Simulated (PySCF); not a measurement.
# H2O: NMR shieldings

Aim: compute the NMR shieldings of H2O (`O`).

Programs: PySCF 2.14.0, with routines of our own; each step states its level. All values are computed. Atoms count from 0.

**What is known from experiment.**

The water molecule has been measured as vapour, isolated in solid neon, and enclosed singly in $\mathrm{C_{60}}$, where the cage alters its properties.

Infrared absorption of solid $\mathrm{H_2O@C_{60}}$ at 5 K puts the bending fundamental $\nu_2$ at $1569.2\ \mathrm{cm^{-1}}$ for ortho and $1571.0\ \mathrm{cm^{-1}}$ for para water, and the symmetric stretch $\nu_1$ at $3573.2$ and $3573.7\ \mathrm{cm^{-1}}$ respectively [2]. The antisymmetric stretch $\nu_3$, an average of two rovibrational lines, is $3659.6\ \mathrm{cm^{-1}}$ [2]. Combination bands lie at $5205.2$ ($\nu_2+\nu_3$), $6716.6$ ($2\nu_2+\nu_3$, 10 K) and $7065.8\ \mathrm{cm^{-1}}$ ($\nu_1+\nu_3$) [2]. The overtones $2\nu_2$, $3105.5\ \mathrm{cm^{-1}}$ at 10 K, and $2\nu_1$, $7027.0\ \mathrm{cm^{-1}}$, are estimates from para lines less their rotational energy [2]. Relative to free water, the cage lowers the bend and its overtone by 1.6% and the other frequencies by about 2.4% [2]. In solid neon at 6.5 K, a water band in the bending region appears at $1595.9\ \mathrm{cm^{-1}}$ [3]. Anharmonicity places the fundamentals of free water below its harmonic wavenumbers, by roughly $180\ \mathrm{cm^{-1}}$ for the stretches and $50\ \mathrm{cm^{-1}}$ for the bend, and the cage shift is additional.

The caged molecule also absorbs at $110\ \mathrm{cm^{-1}}$ through quantised motion of its centre of mass [2]. Fitted ground-state rotational constants, which absorb translation–rotation coupling, are $A=24.15\pm0.17$, $B=15.3\pm0.8$ and $C=8.48\pm0.07\ \mathrm{cm^{-1}}$ [2]. The dipole moment is $0.50\pm0.05$ D from infrared intensities, against $0.51\pm0.05$ D from earlier dielectric measurements [2]. Both are about a quarter of the free-molecule value, a reduction ascribed to the opposing dipole induced in the cage [2].

For $\mathrm{H_2{}^{17}O}$ vapour at 0.1–0.3 Pa, Lamb-dip spectroscopy gives $216698971.73\pm0.02$ MHz for the $1_{11}\leftarrow0_{00}$ line of the $(200)\leftarrow(000)$ overtone, with hyperfine structure removed [4]. This is a single rovibrational line, not the band origin. The $^{17}\mathrm{O}$ quadrupole coupling constants in the excited (200) state are $\chi_{aa}=-8.86\pm0.09$ and $\chi_{bb}=-1.86\pm0.14$ MHz, with $3\sigma$ uncertainties [4].

Electron impact gives an appearance energy of $12.6\pm0.5$ eV for $\mathrm{H_2O^+}$, measured on residual water from a copper carboxylate sample [5]. Emission from excited $\mathrm{H_2O^+}$ in high bending levels begins at $15.8\pm0.3$ eV, compared with an earlier $15.0\pm0.5$ eV [1]; these are not lowest ionisation energies.

Dissociation to $\mathrm{OH}(A\,^2\Sigma^+)$ has an emission threshold of $9.4\pm0.3$ eV, just above the thermochemical minimum, while an earlier measurement gave $9.0\pm0.3$ eV [1]. The two agree within their uncertainties. Balmer-$\alpha$ emission from the hydrogen fragment starts at $17.74\pm0.3$ eV, and emission from $\mathrm{OH^+}(A\,^3\Pi)$ at about $23.0\pm0.3$ eV [1]. The latter exceeds its thermochemical minimum by more than 1 eV, so it is better read as an onset of detectable emission than as a reaction energy.

Sources

[1] "Diagnostics of collisions between electrons and water molecules in near-ultraviolet and visible wavelengths" (2019, arXiv:1909.08878)
[2] "Infrared spectroscopy of endohedral water in C$_{60}$" (2021, arXiv:2102.06389)
[3] "Separate silicate and carbonaceous solids formed from mixed atomic and molecular species diffusing in neon ice" (2020, arXiv:2002.10728)
[4] "Hyperfine-Resolved Near-Infrared Spectra of H217O" (2021, doi:10.1021/acs.jpca.1c05681)
[5] "Electron interaction with copper(II) carboxylate compounds" (2018, doi:10.3762/bjnano.9.38)

The runs below aren't set against these values.

## 1. The system as given

3 atoms, charge 0, multiplicity 1; geometry from: GFN2-xTB.

## 2. Geometry optimisation at PBE0-D3(BJ)/def2-SVP

Job settings and geometry (Å):

```
{"job": {"xc": "PBE0", "basis": "def2-SVP", "d3": "d3bj", "grid": 1, "maxiter": 30, "shake": 0.01, "kind": "geom"}, "charge": 0, "multiplicity": 1}
O      0.024700     0.352960     0.001630
H     -0.774260    -0.194050    -0.013280
H      0.755570    -0.193850    -0.007530
```

Command:

```
$ OMP_NUM_THREADS=4 python heavy_run.py task.json out
```

This one command runs all jobs of the session in turn.

What it wrote:

```text
step   0  E = -76.27330741  max force = 0.054690
step   1  E = -76.27654345  max force = 0.006070
step   2  E = -76.27659015  max force = 0.000570
step   3  E = -76.27659058  max force = 0.000052
optimisation converged
```

Run time: 0.68 s. Hardware: 4 threads of Intel Xeon 6975P-C, shared host; peak memory 0.23 GiB.

Along the way:

```
step  energy from step 0 (eV)  largest force component (eV/Å)
   0                   0.0000                          2.8123
   1                  -0.0881                          0.3121
   2                  -0.0893                          0.0293
   3                  -0.0893                          0.0027
```

Distances of close pairs at the start and the end, largest changes first:

| bond | before (Å) | after (Å) | change (Å) |
| --- | --- | --- | --- |
| O0–H2 | 0.913 | 0.963 | +0.050 |
| O0–H1 | 0.968 | 0.963 | -0.006 |

The next job starts from the end point, and lists it.

```
                         at the end point                value
  point group (found at 0.08 Å tolerance)                  C2v
rotational constants (GHz, main isotopes)  789.5, 440.6, 282.8
                        dipole moment (D)                 2.03
```

## 3. NMR shieldings: PBE0/pcJ-2, spin–orbit

Job settings and geometry (Å):

```
{"job": {"kind": "hnmr", "xc": "PBE0", "basis": {"default": "pcJ-2"}, "rel": "so"}, "charge": 0, "multiplicity": 1}
O      0.005858     0.386880     0.002812
H     -0.754244    -0.203603    -0.013631
H      0.754396    -0.218217    -0.008360
```

Method: PBE0/pcJ-2 GIAO NMR shielding, X2C with spin-orbit coupling, screened-nuclear two-electron part, Gaussian nuclei, gas phase.

What it wrote:

```text
spin-free SCF
coarse grid: 2328 points
cycle   1  E = -76.3628989111  dE = -7.387e-03  |g| = 6.688e-01  |ddm| = 8.206e-01
cycle   2  E = -76.2648576343  dE =  9.804e-02  |g| = 1.007e+00  |ddm| = 7.148e-01
cycle   3  E = -76.4418353405  dE = -1.770e-01  |g| = 2.855e-02  |ddm| = 4.312e-01
cycle   4  E = -76.4419682833  dE = -1.329e-04  |g| = 5.481e-03  |ddm| = 1.158e-02
cycle   5  E = -76.4419720236  dE = -3.740e-06  |g| = 6.034e-04  |ddm| = 2.339e-03
final grid: 21952 points
cycle   6  E = -76.4366394855  dE = -4.918e-05  |g| = 3.043e-03  |ddm| = 1.546e-02
cycle   7  E = -76.4366384993  dE =  9.861e-07  |g| = 3.607e-03  |ddm| = 2.323e-03
cycle   8  E = -76.4366405360  dE = -2.037e-06  |g| = 4.463e-04  |ddm| = 1.510e-03
cycle   9  E = -76.4366405682  dE = -3.214e-08  |g| = 2.169e-05  |ddm| = 1.598e-04
cycle  10  E = -76.4366405682  dE = -6.074e-11  |g| = 3.284e-06  |ddm| = 8.314e-06
converged SCF energy = -76.4366405682
two-component SCF
cycle   1  E = -76.4366394335  dE = -7.644e+01  |FDS-SDF| = 8.427e-03
cycle   2  E = -76.4366429591  dE = -3.526e-06  |FDS-SDF| = 5.030e-04
cycle   3  E = -76.4366430798  dE = -1.207e-07  |FDS-SDF| = 9.749e-05
cycle   4  E = -76.4366430875  dE = -7.678e-09  |FDS-SDF| = 1.137e-05
converged, E = -76.4366430875

Field gradients (au) and densities at the nuclei (bohr^-3)
atom        Vxx        Vyy        Vzz        centre      nuclear mean
  0 O      0.2354     1.5338    -1.7692        312.995        312.979
  1 H     -0.1986    -0.2580     0.4567          0.463          0.463
  2 H     -0.1987    -0.2581     0.4569          0.463          0.463

Core orbital energies (eV)
atom   shell        mean    spread

Shielding tensors (ppm)
atom      isotropic    diamagn.    paramagn.     s11        s22        s33       span
  0 O       330.95      381.94      -50.99     308.88     322.37     361.58      52.69
  1 H        30.94       30.18        0.77      23.62      25.22      43.99      20.37
  2 H        30.94       30.18        0.77      23.62      25.22      43.99      20.37
```

Run time: 2.4 s. Hardware: 4 threads of Intel Xeon 6975P-C, shared host; peak memory 0.45 GiB.

From this job:

```
                       quantity      value
energy from spin-orbit coupling  0.0000 Eh
```

The fields below are evaluated on a grid from the run's orbitals.

Frontier orbitals at PBE0/pcJ-2, with the share of their density that lies nearest to each atom:

| orbital | energy (eV) | lies on |
| --- | --- | --- |
| HOMO | -9.00 | O0 82 %; H1, H2 about 9 % each |
| LUMO | 0.46 | H1, H2 about 41 % each; O0 19 % |

ELF in a plane through or near 3 of the atoms.

Ten even steps from '0' (0.00) to '9' (0.99):
```
0000000000000000000000000000
0000000000000000000000000000
0000000000000000000000000000
0000000000001111000000000000
0000000000123443210000000000
0000000001357887531000000000
0000000001468988641000000000
0000000002567678652000000000
0000000124675646764210000000
0000001358997227998531000000
0000001689998679999861000000
0000001689998558999862000000
0000001468986336898641000000
0000000235653113555320000000
0000000012221001222100000000
0000000000000000000000000000
0000000000000000000000000000
0000000000000000000000000000
0000000000000000000000000000
0000000000000000000000000000
```
The map spans 6.7 Å across and 6.0 Å up, centred on the molecule. Atoms in the plane (x, y in Å): O0 (0.0, 0.4), H1 (0.8, -0.2), H2 (-0.8, -0.2).

On the surface of density 0.002 e/bohr³ the electrostatic potential runs, from the 1st to the 99th percentile, from -1.70 V near O0 to 2.39 V near H2.

## 4. Summary of results

| quantity | value |
| --- | --- |
| point group | C2v |
| rotational constants (main isotopes) | 789.55, 440.60, 282.79 GHz |
| energy from spin-orbit coupling (step 3, PBE0/pcJ-2, spin–orbit) | 0.0000 Eh |
| shieldings (step 3, PBE0/pcJ-2, spin–orbit) | O0 330.9, H1 30.9, H2 30.9 ppm |
| surface potential, 1st and 99th percentile | -1.70 V and 2.39 V |

What this shows: Relaxing lowered the energy by 0.089 eV in 3 steps; the close pair that moved most is O0–H2, from 0.913 to 0.963 Å. No frequency check was run at this level, so the end point may be a saddle. In step 3, O0 has the widest tensor, 53 ppm.
